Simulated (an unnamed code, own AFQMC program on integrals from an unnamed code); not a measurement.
# AlSi+ (singlet): quantum Monte Carlo beside coupled cluster, 6-31G

Aim: compute AlSi+ (singlet) with auxiliary-field quantum Monte Carlo on the same integrals as coupled cluster, and set the energies side by side.

The runs use the unnamed code, Gaussian basis, and an in-house AFQMC program on its integrals; all values are calculated; 6-31G, frozen cores.

The runs, in order: Full CI; CCSD(T) on RHF; Full CI; PBE (unrestricted); CCSDT(Q) on RHF; CCSDTQ on RHF; r2SCAN (unrestricted); PBE0 (unrestricted); B3LYP (unrestricted); CCSD(T) on RHF; wB97M-V (unrestricted); B2PLYP (unrestricted); CCSD(T) on RHF; PBE (unrestricted); r2SCAN (unrestricted); PBE0 (unrestricted); B3LYP (unrestricted); wB97M-V (unrestricted); B2PLYP (unrestricted); Phaseless AFQMC, CISD trial on RHF; UHF; CCSD(T) on UHF; Full CI in the symmetry of the determinant; CCSDT(Q) on UHF; CCSDTQ on UHF; Phaseless AFQMC, CISD trial on UHF.

2 further runs of the same task are left out: 2 that didn't finish. Runs told in other sessions of the task aren't counted.

**1. What is computed**

The geometry is a PBE0/def2-TZVP stationary point (not a proven minimum) of the parent state, kept for this charge and spin.

2 atoms, charge 1, spin multiplicity 1.

Atoms are counted from 1 here; the program's logs count them from 0.

Bond lengths: Si1–Al2 2.398 Å.

**2. Full CI**

Contents of in.yaml:

```yaml
crystal:
  periodic: [false, false, false]
  atoms:
    - {symbol: Si, position_ang: [0.000000, 0.000000, 0.000000]}
    - {symbol: Al, position_ang: [0.000000, 0.000000, 2.397686]}
basis:
  gaussian: {orbitals: 6-31G}
total_charge: 1
correlation: {method: fci, electrons: outside_noble_gas}
```

Launch:

```bash
$ dft run in.yaml --threads 1 --pin off --events-out ev --progress --plain --max-ram 24576MiB --backend cuda --devices 0, --max-vram 18GiB
```

Output, cut to the lines that bear on the results:

```text
Functional definition: HF
  name "HF"
  cite "Fock, Z. Phys. 61, 126 (1930) doi:10.1007/BF01340294"
  parent pbe
[...]
492 factors; integrals over basis functions are off by at most 1.2e-7 eV
[...]
mean field -14433.21829493 eV, -530.4109891518 hartree, gradient 2.0e-6 eV, S^2 0.000000; 11 other end points of the search recorded, 0 dependent functions left out; unrestricted orbitals would lower it
unrestricted determinant -14434.49442962 eV, -530.4578862369 hartree, S^2 1.0477
10 core orbitals not correlated: weight in the atoms' cores, before any rotation towards them, 1.000 or more for the frozen orbitals, at most 0.000 for the correlated occupied ones
reference -14433.10343535 eV, -530.4067681401 hartree; 3, 3 occupied and 13, 13 virtual orbitals, 492 factors
state -14435.97200504 eV, -530.5121861321 hartree
Total energy: -14435.97200504 eV, -530.5121861321 hartree
```

Run time: 4.7 s. Hardware: 1 × NVIDIA H100 80GB HBM3 with 1 thread of AMD EPYC 7R13 (Zen 3), shared host.

From the report: 78,688 determinants, symmetry A1.

**3. CCSD(T) on RHF**

in.yaml, as its differences from that of step 2:

```diff
@@ -8,2 +8,3 @@
 total_charge: 1
-correlation: {method: fci, electrons: outside_noble_gas}
+magnetization: {spin_polarized: false}
+correlation: {method: ccsd_t, electrons: outside_noble_gas, hamiltonian_folder: ham}
```

Launched as before.

Output, cut to the lines that bear on the results:

```text
Functional definition: HF
  name "HF"
  cite "Fock, Z. Phys. 61, 126 (1930) doi:10.1007/BF01340294"
  parent pbe
[...]
278 factors; integrals over basis functions are off by at most 1.1e-4 eV
[...]
mean field -14433.21828244 eV, -530.4109886929 hartree, gradient 1.4e-6 eV, S^2 0.000000; 11 other end points of the search recorded, 0 dependent functions left out; unrestricted orbitals would lower it
[...]
10 core orbitals not correlated: weight in the atoms' cores, before any rotation towards them, 1.000 or more for the frozen orbitals, at most 0.000 for the correlated occupied ones
reference -14433.10341713 eV, -530.4067674707 hartree; 3, 3 occupied and 13, 13 virtual orbitals, 278 factors
second order -1.81245338 eV of doubles, -0.00000000 eV of singles
cycle   1  -2.65885861 eV  change    7.7e-7 eV  update   1.9e-6
perturbative correction -0.09535262 eV, -0.0035041440 hartree
Total energy: -14435.85762836 eV, -530.5079828663 hartree
```

Run time: 3.8 s. Hardware: 1 × NVIDIA H100 80GB HBM3 with 1 thread of AMD EPYC 7R13 (Zen 3), shared host.

From the report: correlation -2.7542 eV; T1 0.056; largest double amplitude 0.18.

This run also writes the integrals to the folder ham.

**4. Full CI**

Contents of in.yaml:

```yaml
hamiltonian:
  integrals:
    folder: ../ham
correlation: {method: fci}
```

The command is unchanged.

Output:

```text
Functional definition: HF
  name "HF"
  cite "Fock, Z. Phys. 61, 126 (1930) doi:10.1007/BF01340294"
  parent pbe
  exchange = exact_x
  correlation = 0
reference -14433.10341713 eV, -530.4067674707 hartree; 3, 3 occupied and 13, 13 virtual orbitals, 278 factors
state -14435.97196565 eV, -530.5121846845 hartree
Total energy: -14435.97196565 eV, -530.5121846845 hartree
```

Run time: 2.8 s. Hardware: 1 × NVIDIA H100 80GB HBM3 with 1 thread of AMD EPYC 7R13 (Zen 3), shared host.

From the report: 78,688 determinants.

**5. PBE (unrestricted)**

Contents of in.yaml:

```yaml
crystal:
  periodic: [false, false, false]
  atoms:
    - {symbol: Si, position_ang: [0.000000, 0.000000, 0.000000]}
    - {symbol: Al, position_ang: [0.000000, 0.000000, 2.397686]}
basis:
  gaussian: {orbitals: 6-31G}
total_charge: 1
magnetization: {spin_polarized: true, initial_magnetization: 0}
hamiltonian: {xc: {name: PBE}}
output: {orbitals: {seedname: orbitals}}
```

Launch:

```bash
$ dft run in.yaml --threads 1 --pin off --events-out ev --progress --plain --max-ram 8192MiB --backend cpu
```

Output, cut to the lines that bear on the results:

```text
Functional definition: PBE
  name "PBE"
  cite "Perdew, Burke & Ernzerhof, Phys. Rev. Lett. 77, 3865 (1996) doi:10.1103/PhysRevLett.77.3865"
  parent pbe
[...]
278 factors; integrals over basis functions are off by at most 1.1e-4 eV
[...]
mean field -14454.66655543 eV, -531.1991981871 hartree, gradient 1.9e-6 eV, S^2 1.001328; 20 other end points of the search recorded, 0 dependent functions left out
reference -14454.66658643 eV, -531.1991993266 hartree; 13, 13 occupied and 13, 13 virtual orbitals, 278 factors
Total energy: -14454.66658643 eV, -531.1991993266 hartree
```

Run time: 8 s. Hardware: 1 thread of AMD EPYC 7R13 (Zen 3), shared host.

From the report: ⟨S²⟩ of the determinant 1.001 (pure singlet: 0.00). The determinant of PBE (⟨S²⟩ 1.00) is far from a pure spin state, so its energy mixes those of several spin states; that is harmless only where they are near-degenerate.

**6. CCSDT(Q) on RHF**

Contents of in.yaml:

```yaml
crystal:
  periodic: [false, false, false]
  atoms:
    - {symbol: Si, position_ang: [0.000000, 0.000000, 0.000000]}
    - {symbol: Al, position_ang: [0.000000, 0.000000, 2.397686]}
basis:
  gaussian: {orbitals: 6-31G}
total_charge: 1
magnetization: {spin_polarized: false}
correlation: {method: ccsdt_q, electrons: outside_noble_gas}
```

Launch:

```bash
$ dft run in.yaml --threads 1 --pin off --events-out ev --progress --plain --max-ram 24576MiB --backend cuda --devices 0, --max-vram 18GiB
```

Output, cut to the lines that bear on the results:

```text
Functional definition: HF
  name "HF"
  cite "Fock, Z. Phys. 61, 126 (1930) doi:10.1007/BF01340294"
  parent pbe
[...]
492 factors; integrals over basis functions are off by at most 1.2e-7 eV
[...]
mean field -14433.21829493 eV, -530.4109891518 hartree, gradient 2.0e-6 eV, S^2 0.000000; 11 other end points of the search recorded, 0 dependent functions left out; unrestricted orbitals would lower it
[...]
reference -14433.10343535 eV, -530.4067681401 hartree; 3, 3 occupied and 13, 13 virtual orbitals, 492 factors
second order -1.81248249 eV of doubles, -0.00000000 eV of singles
cycle   1  -2.24194201 eV  change   -4.3e-1 eV  update   1.2e-1
[...]
cycle  28  -2.80776121 eV  change    3.1e-7 eV  update   1.7e-7
perturbative correction -0.04390885 eV, -0.0016136206 hartree
WARN: these amplitudes may be one of several solutions (largest doubles amplitude 0.58, level shift 0.00 eV)
Total energy: -14435.95510541 eV, -530.5115650821 hartree
```

It took 6.5 s on 1 × NVIDIA H100 80GB HBM3 with 1 thread of AMD EPYC 7R13 (Zen 3), shared host.

From the report: correlation -2.8517 eV; T1 0.050; largest double amplitude 0.58. The report flags that the cluster equations may have other roots.

**7. CCSDTQ on RHF**

in.yaml, as its differences from that of step 6:

```diff
@@ -9,2 +9,2 @@
 magnetization: {spin_polarized: false}
-correlation: {method: ccsdt_q, electrons: outside_noble_gas}
+correlation: {method: ccsdtq, electrons: outside_noble_gas}
```

Launched as before.

Output, cut to the lines that bear on the results:

```text
Functional definition: HF
  name "HF"
  cite "Fock, Z. Phys. 61, 126 (1930) doi:10.1007/BF01340294"
  parent pbe
[...]
492 factors; integrals over basis functions are off by at most 1.2e-7 eV
[...]
mean field -14433.21829493 eV, -530.4109891518 hartree, gradient 2.0e-6 eV, S^2 0.000000; 11 other end points of the search recorded, 0 dependent functions left out; unrestricted orbitals would lower it
[...]
reference -14433.10343535 eV, -530.4067681401 hartree; 3, 3 occupied and 13, 13 virtual orbitals, 492 factors
second order -1.81248249 eV of doubles, -0.00000000 eV of singles
cycle   1  -2.24194230 eV  change   -4.3e-1 eV  update   1.2e-1
[...]
cycle  11  -2.86685331 eV  change    2.8e-7 eV  update   9.6e-8
WARN: these amplitudes may be one of several solutions (largest doubles amplitude 0.95, level shift 0.00 eV)
Total energy: -14435.97028866 eV, -530.5121230560 hartree
```

Run time: 7 s. Hardware: 1 × NVIDIA H100 80GB HBM3 with 1 thread of AMD EPYC 7R13 (Zen 3), shared host.

From the report: correlation -2.8669 eV; T1 0.048; largest double amplitude 0.95. The report flags that the cluster equations may have other roots.

**8. r2SCAN (unrestricted)**

in.yaml, as its differences from that of step 7:

```diff
@@ -8,3 +8,3 @@
 total_charge: 1
-magnetization: {spin_polarized: false}
-correlation: {method: ccsdtq, electrons: outside_noble_gas}
+magnetization: {spin_polarized: true, initial_magnetization: 0}
+hamiltonian: {xc: {name: r2SCAN}}
```

Launch:

```bash
$ dft run in.yaml --threads 1 --pin off --events-out ev --progress --plain --max-ram 8192MiB --backend cpu
```

Output, cut to the lines that bear on the results:

```text
Functional definition: r2SCAN
  name "r2SCAN"
  cite "Furness, Kaplan, Ning, Perdew & Sun, J. Phys. Chem. Lett. 11, 8208 (2020) doi:10.1021/acs.jpclett.0c02405"
  cite "Furness, Kaplan, Ning, Perdew & Sun, J. Phys. Chem. Lett. 11, 9248 (2020) doi:10.1021/acs.jpclett.0c03077"
  parent r2scan
[...]
278 factors; integrals over basis functions are off by at most 1.1e-4 eV
[...]
mean field -14460.56547217 eV, -531.4159793788 hartree, gradient 1.3e-6 eV, S^2 1.053362; 18 other end points of the search recorded, 0 dependent functions left out
reference -14460.56548574 eV, -531.4159798775 hartree; 13, 13 occupied and 13, 13 virtual orbitals, 278 factors
Total energy: -14460.56548574 eV, -531.4159798775 hartree
```

It took 15 s on 1 thread of AMD EPYC 7R13 (Zen 3), shared host.

From the report: ⟨S²⟩ of the determinant 1.053 (pure singlet: 0.00). The determinant of r2SCAN (⟨S²⟩ 1.05) is far from a pure spin state, so its energy mixes those of several spin states; that is harmless only where they are near-degenerate.

**9. PBE0 (unrestricted)**

in.yaml, as its differences from that of step 8:

```diff
@@ -9,2 +9,3 @@
 magnetization: {spin_polarized: true, initial_magnetization: 0}
-hamiltonian: {xc: {name: r2SCAN}}
+hamiltonian: {xc: {name: PBE0}}
+output: {orbitals: {seedname: orbitals}}
```

The command is unchanged.

Output, cut to the lines that bear on the results:

```text
Functional definition: PBE0
  name "PBE0"
  cite "Adamo & Barone, J. Chem. Phys. 110, 6158 (1999) doi:10.1063/1.478522"
  cite "Perdew, Burke & Ernzerhof, Phys. Rev. Lett. 77, 3865 (1996) doi:10.1103/PhysRevLett.77.3865"
  parent pbe
[...]
278 factors; integrals over basis functions are off by at most 1.1e-4 eV
[...]
mean field -14455.84529297 eV, -531.2425159927 hartree, gradient 1.9e-6 eV, S^2 1.023059; 18 other end points of the search recorded, 0 dependent functions left out
reference -14455.84531684 eV, -531.2425168700 hartree; 13, 13 occupied and 13, 13 virtual orbitals, 278 factors
Total energy: -14455.84531684 eV, -531.2425168700 hartree
```

Wall time 4.8 s (1 thread of AMD EPYC 7R13 (Zen 3), shared host).

From the report: ⟨S²⟩ of the determinant 1.023 (pure singlet: 0.00). The determinant of PBE0 (⟨S²⟩ 1.02) is far from a pure spin state, so its energy mixes those of several spin states; that is harmless only where they are near-degenerate.

**10. B3LYP (unrestricted)**

in.yaml, as its differences from that of step 9:

```diff
@@ -9,3 +9,2 @@
 magnetization: {spin_polarized: true, initial_magnetization: 0}
-hamiltonian: {xc: {name: PBE0}}
-output: {orbitals: {seedname: orbitals}}
+hamiltonian: {xc: {name: B3LYP}}
```

Launched as before.

Output, cut to the lines that bear on the results:

```text
Functional definition: B3LYP
  name "B3LYP"
  cite "Stephens, Devlin, Chabalowski & Frisch, J. Phys. Chem. 98, 11623 (1994) doi:10.1021/j100096a001"
  cite "Becke, Phys. Rev. A 38, 3098 (1988) doi:10.1103/PhysRevA.38.3098"
  cite "Lee, Yang & Parr, Phys. Rev. B 37, 785 (1988) doi:10.1103/PhysRevB.37.785"
  cite "Vosko, Wilk & Nusair, Can. J. Phys. 58, 1200 (1980) doi:10.1139/p80-159"
[...]
278 factors; integrals over basis functions are off by at most 1.1e-4 eV
[...]
mean field -14463.38550975 eV, -531.5196138484 hartree, gradient 2.0e-6 eV, S^2 1.017245; 17 other end points of the search recorded, 0 dependent functions left out
reference -14463.38569245 eV, -531.5196205625 hartree; 13, 13 occupied and 13, 13 virtual orbitals, 278 factors
Total energy: -14463.38569245 eV, -531.5196205625 hartree
```

It took 5.5 s on 1 thread of AMD EPYC 7R13 (Zen 3), shared host.

From the report: ⟨S²⟩ of the determinant 1.017 (pure singlet: 0.00). The determinant of B3LYP (⟨S²⟩ 1.02) is far from a pure spin state, so its energy mixes those of several spin states; that is harmless only where they are near-degenerate.

**11. CCSD(T) on RHF**

Contents of in.yaml:

```yaml
crystal:
  periodic: [false, false, false]
  atoms:
    - {symbol: Si, position_ang: [0.000000, 0.000000, 0.000000]}
    - {symbol: Al, position_ang: [0.000000, 0.000000, 2.397686]}
basis:
  gaussian: {orbitals: def2-TZVPP}
total_charge: 1
magnetization: {spin_polarized: false}
correlation: {method: ccsd_t, electrons: outside_noble_gas}
```

Launch:

```bash
$ dft run in.yaml --threads 1 --pin off --events-out ev --progress --plain --max-ram 24576MiB --backend cuda --devices 0, --max-vram 18GiB
```

Output, cut to the lines that bear on the results:

```text
Functional definition: HF
  name "HF"
  cite "Fock, Z. Phys. 61, 126 (1930) doi:10.1007/BF01340294"
  parent pbe
[...]
509 factors; integrals over basis functions are off by at most 9.8e-4 eV
[...]
mean field -14434.85627938 eV, -530.4711839702 hartree, gradient 1.6e-6 eV, S^2 0.000000; 14 other end points of the search recorded, 0 dependent functions left out; unrestricted orbitals would lower it
[...]
reference -14434.65420403 eV, -530.4637578381 hartree; 3, 3 occupied and 71, 71 virtual orbitals, 509 factors
second order -3.46597683 eV of doubles, -0.00000000 eV of singles
cycle   1  -4.32163053 eV  change    2.0e-6 eV  update   4.6e-6
[...]
cycle   4  -4.32162172 eV  change    1.1e-6 eV  update   2.5e-6
perturbative correction -0.28681414 eV, -0.0105402251 hartree
Total energy: -14439.26263989 eV, -530.6331147322 hartree
```

It took 13 s on 1 × NVIDIA H100 80GB HBM3 with 1 thread of AMD EPYC 7R13 (Zen 3), shared host.

From the report: correlation -4.6084 eV; T1 0.036; largest double amplitude 0.15.

**12. wB97M-V (unrestricted)**

Contents of in.yaml:

```yaml
crystal:
  periodic: [false, false, false]
  atoms:
    - {symbol: Si, position_ang: [0.000000, 0.000000, 0.000000]}
    - {symbol: Al, position_ang: [0.000000, 0.000000, 2.397686]}
basis:
  gaussian: {orbitals: 6-31G}
total_charge: 1
magnetization: {spin_polarized: true, initial_magnetization: 0}
hamiltonian: {xc: {name: wB97M-V}}
output: {orbitals: {seedname: orbitals}}
```

Launch:

```bash
$ dft run in.yaml --threads 1 --pin off --events-out ev --progress --plain --max-ram 8192MiB --backend cpu
```

Output, cut to the lines that bear on the results:

```text
Functional definition: wB97M-V
  name "wB97M-V"
  cite "Mardirossian & Head-Gordon, J. Chem. Phys. 144, 214110 (2016) doi:10.1063/1.4952647"
  cite "Becke, J. Chem. Phys. 107, 8554 (1997) doi:10.1063/1.475007"
  cite "Vydrov & Van Voorhis, J. Chem. Phys. 133, 244103 (2010) doi:10.1063/1.3521275"
  # Of w^i u^j: cxij and so on, Table III.
[...]
  gx(w, u) = 1 - cx + cx01*u + cx10*w
[...]
278 factors; integrals over basis functions are off by at most 1.1e-4 eV
133 factors; integrals over basis functions are off by at most 7.8e-6 eV
[...]
mean field -14461.47760824 eV, -531.4494997611 hartree, gradient 3.9e-6 eV, S^2 1.008681; 8 other end points of the search recorded, 0 dependent functions left out
reference -14461.47764260 eV, -531.4495010241 hartree; 13, 13 occupied and 13, 13 virtual orbitals, 278 factors
Total energy: -14461.47764260 eV, -531.4495010241 hartree
```

It took 13 s on 1 thread of AMD EPYC 7R13 (Zen 3), shared host.

From the report: ⟨S²⟩ of the determinant 1.009 (pure singlet: 0.00). The determinant of wB97M-V (⟨S²⟩ 1.01) is far from a pure spin state, so its energy mixes those of several spin states; that is harmless only where they are near-degenerate.

**13. B2PLYP (unrestricted)**

in.yaml, as its differences from that of step 12:

```diff
@@ -9,3 +9,3 @@
 magnetization: {spin_polarized: true, initial_magnetization: 0}
-hamiltonian: {xc: {name: wB97M-V}}
-output: {orbitals: {seedname: orbitals}}
+hamiltonian: {xc: {name: B2PLYP}}
+correlation: {electrons: outside_noble_gas}
```

Same command.

Output, cut to the lines that bear on the results:

```text
Functional definition: B2PLYP
  name "B2PLYP"
  cite "Grimme, J. Chem. Phys. 124, 034108 (2006) doi:10.1063/1.2148954"
  cite "Becke, Phys. Rev. A 38, 3098 (1988) doi:10.1103/PhysRevA.38.3098"
  cite "Lee, Yang & Parr, Phys. Rev. B 37, 785 (1988) doi:10.1103/PhysRevB.37.785"
[...]
278 factors; integrals over basis functions are off by at most 1.1e-4 eV
[...]
mean field -14454.96859368 eV, -531.2102978882 hartree, gradient 1.0e-6 eV, S^2 1.020797; 15 other end points of the search recorded, 0 dependent functions left out
10 core orbitals not correlated: weight in the atoms' cores, before any rotation towards them, 1.000 or more for the frozen orbitals, at most 0.000 for the correlated occupied ones
reference -14454.96870920 eV, -531.2103021334 hartree; 3, 3 occupied and 13, 13 virtual orbitals, 278 factors
second order -1.53146271 eV of doubles, -0.00000000 eV of singles
Total energy: -14455.38220413 eV, -531.2254977918 hartree
```

It took 4.7 s on 1 thread of AMD EPYC 7R13 (Zen 3), shared host.

From the report: ⟨S²⟩ of the determinant 1.021 (pure singlet: 0.00). The determinant of B2PLYP (⟨S²⟩ 1.02) is far from a pure spin state, so its energy mixes those of several spin states; that is harmless only where they are near-degenerate.

[end of part 1 of 4]
